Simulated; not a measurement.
## ScCuO2: computed property card

ScCuO₂:
```yaml
crystal:
  lattice:
    - [1.61134, 0.93031, 5.68496]
    - [-1.61134, 0.93031, 5.68496]
    - [0.00000, -1.86061, 5.68496]
  atoms:
    - { symbol: Sc, position: [0.50000, 0.50000, 0.50000] }
    - { symbol: Cu, position: [0.00000, 0.00000, 0.00000] }
    - { symbol: O, position: [0.89259, 0.89259, 0.89259] }
    - { symbol: O, position: [0.10741, 0.10741, 0.10741] }
```

Space group R-3m (No. 166); conventional cell a = b = 3.2227 Å, c = 17.0549 Å, α = β = 90.00°, γ = 120.00°.

Method: plane-wave PAW HSE06. Structure relaxed to zero pressure with the same functional. Other levels are named where they apply.

Cell and energy:

Volume per atom: 12.78 Å³
Density: 4.56 g/cm³

Electronic structure:

Band gap: 3.63 eV (indirect)
Valence-band maximum: at S0 (k = 0.342, -0.342, 0.000 in fractions of the reciprocal vectors)
Conduction-band minimum: at L (3 equivalent valleys)
Smallest direct gap on the standard path: 3.68 eV

Mechanics:

Bulk modulus (Birch–Murnaghan fit): 141 GPa
Pressure derivative B′: 3.9

Charges:

- Bader charges: Sc +2.15, Cu +0.58, O -1.36 e

Measured values beside these (the calculation is for a static lattice, so differences also hold thermal and zero-point effects unless the basis says static lattice):

| quantity | measured | HSE06 | basis and source |
|---|---|---|---|
| gap (eV) | 3.93 | 3.63 | optical gap; temperature not stated; as given in Xiaoming Wang, Weiwei Meng, Yanfa Yan, Journal of Applied Physics (2017), arXiv:1706.03877 |

The first step of the workflow began from a Materials Project structure, measured or hypothetical; the Crystallography Open Database files this formula in space group No. 166, but the cells were not matched. Whether it is the stable phase at ambient conditions was not checked. The cell was relaxed with HSE06 under the symmetry of its start; its stability against distortions is not shown here. The run is not spin-polarised. The hybrid was solved on a coarse mesh, the path and, where they were found, the r²SCAN edge points; its band edges are the extreme levels among these.

Potentials: the later of the program's two PAW sets.
